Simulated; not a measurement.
**The aluminium atom (doublet): density functionals in cc-pVQZ**

Aim: run the aluminium atom (doublet) with a set of functionals in one basis and compare levels, spin and time.

The runs use an electronic-structure code, Gaussian basis; cc-pVQZ, all electrons in the functionals, frozen cores in the correlation of double hybrids and RPA.

The runs, in order: SPW92, PBE, BLYP, revPBE, r2SCAN, B97M-V, PBE0, B3LYP, r2SCANh, r2SCAN0, BHLYP, CAM-B3LYP, wB97X-V, wB97M-V, HSE06, B2PLYP, PBE-QIDH, RPA-PBE.

### Step 1. The atom

A free atom, in its lowest state of this spin that the program finds.

1 atom, charge 0, spin multiplicity 2.

No dispersion term is added; B97M-V, wB97X-V, wB97M-V hold VV10 nonlocal correlation. B3LYP takes the VWN-RPA correlation. HSE06 is the plane-wave form.

### Step 2. SPW92 (unrestricted)

The input, in.yaml:

```yaml
crystal:
  periodic: [false, false, false]
  atoms:
    - {symbol: Al, position_ang: [0.000000, 0.000000, 0.000000]}
basis:
  gaussian: {orbitals: cc-pVQZ}
magnetization: {spin_polarized: true, initial_magnetization: 1}
hamiltonian: {xc: {name: SPW92}}
```

Launch:

```sh
> dft run in.yaml --threads 1 --pin off --events-out ev --progress --plain --max-ram 2393MiB
```

Log:

```text
Functional definition: SPW92
  name "SPW92"
  cite "Dirac, Proc. Camb. Phil. Soc. 26, 376 (1930) doi:10.1017/S0305004100016108"
  cite "Slater, Phys. Rev. 81, 385 (1951) doi:10.1103/PhysRev.81.385"
  cite "Perdew & Wang, Phys. Rev. B 45, 13244 (1992) doi:10.1103/PhysRevB.45.13244"
  exchange = slater_x
  correlation = pw_c
292 factors; their error is unknown
mean field evaluation 1: about -6566.4146 eV, gradient 2.3e0 eV
mean field evaluation 2: about -6566.4652 eV, gradient 6.1e-1 eV
mean field evaluation 4: about -6566.4706 eV, gradient 1.7e-2 eV
mean field evaluation 8: about -6566.4491 eV, gradient 2.2e-4 eV
mean field evaluation 16: about -6566.4491 eV, gradient 2.3e-5 eV
a density is far from that of the atoms, so the factors are made again for it
354 factors; integrals over basis functions are off by at most 1.5e-4 eV
mean field evaluation 32: about -6566.4490 eV, gradient 1.5e-5 eV
mean field -6566.44903880 eV, -241.3125512768 hartree, gradient 1.5e-5 eV, S^2 0.751728; 0 other end points of the search recorded, 0 dependent functions left out
reference -6566.44906323 eV, -241.3125521748 hartree; 7, 6 occupied and 52, 53 virtual orbitals, 354 factors
Total energy: -6566.44906323 eV, -241.3125521748 hartree
```

Wall time 0.69 s (1 thread of Arm Neoverse V2, shared host).

From the report: ⟨S²⟩ of the determinant 0.752 (pure doublet: 0.75).

### Step 3. PBE (unrestricted)

in.yaml: that of step 2 with these lines changed.

```diff
@@ -7,2 +7,3 @@
 magnetization: {spin_polarized: true, initial_magnetization: 1}
-hamiltonian: {xc: {name: SPW92}}
+hamiltonian: {xc: {name: PBE}}
+output: {orbitals: {seedname: orbitals}}
```

Launched as before.

Log, cut to the lines that bear on the results:

```text
Functional definition: PBE
  name "PBE"
  cite "Perdew, Burke & Ernzerhof, Phys. Rev. Lett. 77, 3865 (1996) doi:10.1103/PhysRevLett.77.3865"
  parent pbe
[...]
292 factors; their error is unknown
[...]
a density is far from that of the atoms, so the factors are made again for it
354 factors; integrals over basis functions are off by at most 1.5e-4 eV
[...]
mean field -6591.50281153 eV, -242.2332604425 hartree, gradient 2.4e-5 eV, S^2 0.755312; 0 other end points of the search recorded, 0 dependent functions left out
reference -6591.50284211 eV, -242.2332615663 hartree; 7, 6 occupied and 52, 53 virtual orbitals, 354 factors
Total energy: -6591.50284211 eV, -242.2332615663 hartree
```

It took 1.3 s on 1 thread of Arm Neoverse V2, shared host.

From the report: ⟨S²⟩ of the determinant 0.755 (pure doublet: 0.75).

### Step 4. BLYP (unrestricted)

in.yaml: that of step 3 with these lines changed.

```diff
@@ -7,3 +7,2 @@
 magnetization: {spin_polarized: true, initial_magnetization: 1}
-hamiltonian: {xc: {name: PBE}}
-output: {orbitals: {seedname: orbitals}}
+hamiltonian: {xc: {name: BLYP}}
```

Same command.

Log, cut to the lines that bear on the results:

```text
Functional definition: BLYP
  name "BLYP"
  cite "Becke, Phys. Rev. A 38, 3098 (1988) doi:10.1103/PhysRevA.38.3098"
  cite "Lee, Yang & Parr, Phys. Rev. B 37, 785 (1988) doi:10.1103/PhysRevB.37.785"
[...]
292 factors; their error is unknown
[...]
a density is far from that of the atoms, so the factors are made again for it
354 factors; integrals over basis functions are off by at most 1.5e-4 eV
[...]
mean field -6595.50452690 eV, -242.3803207701 hartree, gradient 1.8e-5 eV, S^2 0.753884; 4 other end points of the search recorded, 0 dependent functions left out
reference -6595.50473051 eV, -242.3803282526 hartree; 7, 6 occupied and 52, 53 virtual orbitals, 354 factors
Total energy: -6595.50473051 eV, -242.3803282526 hartree
```

Wall time 3 s (1 thread of Arm Neoverse V2, shared host).

From the report: ⟨S²⟩ of the determinant 0.754 (pure doublet: 0.75).

### Step 5. revPBE (unrestricted)

in.yaml: that of step 4 with these lines changed.

```diff
@@ -7,2 +7,2 @@
 magnetization: {spin_polarized: true, initial_magnetization: 1}
-hamiltonian: {xc: {name: BLYP}}
+hamiltonian: {xc: {name: revPBE}}
```

Launched as before.

Log, cut to the lines that bear on the results:

```text
Functional definition: revPBE
  name "revPBE"
  cite "Zhang & Yang, Phys. Rev. Lett. 80, 890 (1998) doi:10.1103/PhysRevLett.80.890"
  cite "Perdew, Burke & Ernzerhof, Phys. Rev. Lett. 77, 3865 (1996) doi:10.1103/PhysRevLett.77.3865"
[...]
292 factors; their error is unknown
[...]
a density is far from that of the atoms, so the factors are made again for it
354 factors; integrals over basis functions are off by at most 1.5e-4 eV
[...]
mean field -6593.85915058 eV, -242.3198543057 hartree, gradient 8.2e-6 eV, S^2 0.756308; 0 other end points of the search recorded, 0 dependent functions left out
reference -6593.85918870 eV, -242.3198557066 hartree; 7, 6 occupied and 52, 53 virtual orbitals, 354 factors
Total energy: -6593.85918870 eV, -242.3198557066 hartree
```

Wall time 1.2 s (1 thread of Arm Neoverse V2, shared host).

From the report: ⟨S²⟩ of the determinant 0.756 (pure doublet: 0.75).

### Step 6. r2SCAN (unrestricted)

in.yaml: that of step 5 with these lines changed.

```diff
@@ -7,2 +7,2 @@
 magnetization: {spin_polarized: true, initial_magnetization: 1}
-hamiltonian: {xc: {name: revPBE}}
+hamiltonian: {xc: {name: r2SCAN}}
```

The command is unchanged.

Log:

```text
Functional definition: r2SCAN
  name "r2SCAN"
  cite "Furness, Kaplan, Ning, Perdew & Sun, J. Phys. Chem. Lett. 11, 8208 (2020) doi:10.1021/acs.jpclett.0c02405"
  cite "Furness, Kaplan, Ning, Perdew & Sun, J. Phys. Chem. Lett. 11, 9248 (2020) doi:10.1021/acs.jpclett.0c03077"
  parent r2scan
  parameter k0 = 0.174
  parameter k1 = 0.065
  parameter a1 = 4.9479
  exchange = r2scan_x(k0 = k0, k1 = k1, a1 = a1)
  correlation = r2scan_c
292 factors; their error is unknown
mean field evaluation 1: about -6594.2423 eV, gradient 2.2e0 eV
mean field evaluation 2: about -6594.3222 eV, gradient 5.7e-1 eV
mean field evaluation 4: about -6594.3278 eV, gradient 3.4e-2 eV
mean field evaluation 8: about -6594.3071 eV, gradient 7.7e-4 eV
mean field evaluation 16: about -6594.3071 eV, gradient 3.3e-4 eV
mean field evaluation 32: about -6594.3071 eV, gradient 3.8e-3 eV
mean field -6594.30708297 eV, -242.3363155173 hartree, gradient 2.0e-5 eV, S^2 0.762480; 5 other end points of the search recorded, 0 dependent functions left out
reference -6594.30710058 eV, -242.3363161645 hartree; 7, 6 occupied and 52, 53 virtual orbitals, 292 factors
Total energy: -6594.30710058 eV, -242.3363161645 hartree
```

Run time: 3.8 s. Hardware: 1 thread of Arm Neoverse V2, shared host.

From the report: ⟨S²⟩ of the determinant 0.762 (pure doublet: 0.75).

### Step 7. B97M-V (unrestricted)

in.yaml: that of step 6 with these lines changed.

```diff
@@ -7,2 +7,2 @@
 magnetization: {spin_polarized: true, initial_magnetization: 1}
-hamiltonian: {xc: {name: r2SCAN}}
+hamiltonian: {xc: {name: B97M-V}}
```

The command is unchanged.

Log, cut to the lines that bear on the results:

```text
Functional definition: B97M-V
  name "B97M-V"
  cite "Mardirossian & Head-Gordon, J. Chem. Phys. 142, 074111 (2015) doi:10.1063/1.4907719"
  cite "Becke, J. Chem. Phys. 107, 8554 (1997) doi:10.1063/1.475007"
  cite "Vydrov & Van Voorhis, J. Chem. Phys. 133, 244103 (2010) doi:10.1063/1.3521275"
  # Of w^i u^j: cxij and so on, Table III.
[...]
  gx(w, u) = cx00 + cx01*u + cx02*u^2 + (cx10 + cx11*u)*w
  gss(w, u) = css00 + css02*u^2 + css10*w + (css32*w^3 + css42*w^4)*u^2
  gos(w, u) = cos00 + cos01*u + cos03*u^3 + cos10*w + cos32*w^3*u^2
[...]
      + integral(e_c_pw_mod_opposite_spin*gos(b97_w_opposite, b97_u_opposite)) + vv10(b, c)
292 factors; their error is unknown
[...]
mean field -6593.44014529 eV, -242.3044561450 hartree, gradient 4.1e-5 eV, S^2 0.753219; 4 other end points of the search recorded, 0 dependent functions left out
reference -6593.44018871 eV, -242.3044577409 hartree; 7, 6 occupied and 52, 53 virtual orbitals, 292 factors
Total energy: -6593.44018871 eV, -242.3044577409 hartree
```

Run time: 6 s. Hardware: 1 thread of Arm Neoverse V2, shared host.

From the report: ⟨S²⟩ of the determinant 0.753 (pure doublet: 0.75).

### Step 8. PBE0 (unrestricted)

in.yaml: that of step 7 with these lines changed.

```diff
@@ -7,2 +7,3 @@
 magnetization: {spin_polarized: true, initial_magnetization: 1}
-hamiltonian: {xc: {name: B97M-V}}
+hamiltonian: {xc: {name: PBE0}}
+output: {orbitals: {seedname: orbitals}}
```

Launched as before.

Log:

```text
Functional definition: PBE0
  name "PBE0"
  cite "Adamo & Barone, J. Chem. Phys. 110, 6158 (1999) doi:10.1063/1.478522"
  cite "Perdew, Burke & Ernzerhof, Phys. Rev. Lett. 77, 3865 (1996) doi:10.1103/PhysRevLett.77.3865"
  parent pbe
  parameter a = 0.25
  parameter kappa = 0.804
  parameter beta = 0.06672455060314922
  exchange = (1 - a)*pbe_x(kappa = kappa, mu = beta*pi^2/3) + a*exact_x
  correlation = pbe_c(beta = beta)
322 factors; their error is unknown
mean field evaluation 1: about -6592.0097 eV, gradient 1.8e0 eV
mean field evaluation 2: about -6592.0606 eV, gradient 4.5e-1 eV
mean field evaluation 4: about -6592.0647 eV, gradient 2.4e-2 eV
mean field evaluation 8: about -6592.0879 eV, gradient 2.0e-4 eV
mean field -6592.08787550 eV, -242.2547611469 hartree, gradient 4.3e-5 eV, S^2 0.757249; 0 other end points of the search recorded, 0 dependent functions left out
reference -6592.08789858 eV, -242.2547619952 hartree; 7, 6 occupied and 52, 53 virtual orbitals, 322 factors
Total energy: -6592.08789858 eV, -242.2547619952 hartree
```

It took 0.48 s on 1 thread of Arm Neoverse V2, shared host.

From the report: ⟨S²⟩ of the determinant 0.757 (pure doublet: 0.75).

### Step 9. B3LYP (unrestricted)

in.yaml: that of step 8 with these lines changed.

```diff
@@ -7,3 +7,2 @@
 magnetization: {spin_polarized: true, initial_magnetization: 1}
-hamiltonian: {xc: {name: PBE0}}
-output: {orbitals: {seedname: orbitals}}
+hamiltonian: {xc: {name: B3LYP}}
```

Launched as before.

Log, cut to the lines that bear on the results:

```text
Functional definition: B3LYP
  name "B3LYP"
  cite "Stephens, Devlin, Chabalowski & Frisch, J. Phys. Chem. 98, 11623 (1994) doi:10.1021/j100096a001"
  cite "Becke, Phys. Rev. A 38, 3098 (1988) doi:10.1103/PhysRevA.38.3098"
  cite "Lee, Yang & Parr, Phys. Rev. B 37, 785 (1988) doi:10.1103/PhysRevB.37.785"
  cite "Vosko, Wilk & Nusair, Can. J. Phys. 58, 1200 (1980) doi:10.1139/p80-159"
[...]
317 factors; their error is unknown
[...]
a density is far from that of the atoms, so the factors are made again for it
354 factors; integrals over basis functions are off by at most 1.5e-4 eV
mean field -6595.85720632 eV, -242.3932814995 hartree, gradient 1.4e-5 eV, S^2 0.754864; 0 other end points of the search recorded, 0 dependent functions left out
reference -6595.85735947 eV, -242.3932871278 hartree; 7, 6 occupied and 52, 53 virtual orbitals, 354 factors
Total energy: -6595.85735947 eV, -242.3932871278 hartree
```

Run time: 1.4 s. Hardware: 1 thread of Arm Neoverse V2, shared host.

From the report: ⟨S²⟩ of the determinant 0.755 (pure doublet: 0.75).

### Step 10. r2SCANh (unrestricted)

in.yaml: that of step 9 with these lines changed.

```diff
@@ -7,2 +7,2 @@
 magnetization: {spin_polarized: true, initial_magnetization: 1}
-hamiltonian: {xc: {name: B3LYP}}
+hamiltonian: {xc: {name: r2SCANh}}
```

The command is unchanged.

Log, cut to the lines that bear on the results:

```text
Functional definition: r2SCANh
  name "r2SCANh"
  cite "Bursch, Neugebauer, Ehlert & Grimme, J. Chem. Phys. 156, 134105 (2022) doi:10.1063/5.0086040"
  cite "Furness, Kaplan, Ning, Perdew & Sun, J. Phys. Chem. Lett. 11, 8208 (2020) doi:10.1021/acs.jpclett.0c02405"
  cite "Furness, Kaplan, Ning, Perdew & Sun, J. Phys. Chem. Lett. 11, 9248 (2020) doi:10.1021/acs.jpclett.0c03077"
  parent r2scan
[...]
292 factors; their error is unknown
[...]
mean field -6594.28034400 eV, -242.3353328781 hartree, gradient 1.8e-5 eV, S^2 0.762587; 1 other end points of the search recorded, 0 dependent functions left out
reference -6594.28036000 eV, -242.3353334664 hartree; 7, 6 occupied and 52, 53 virtual orbitals, 292 factors
Total energy: -6594.28036000 eV, -242.3353334664 hartree
```

It took 2.1 s on 1 thread of Arm Neoverse V2, shared host.

From the report: ⟨S²⟩ of the determinant 0.763 (pure doublet: 0.75).

(Continued in part 2 of 2.)
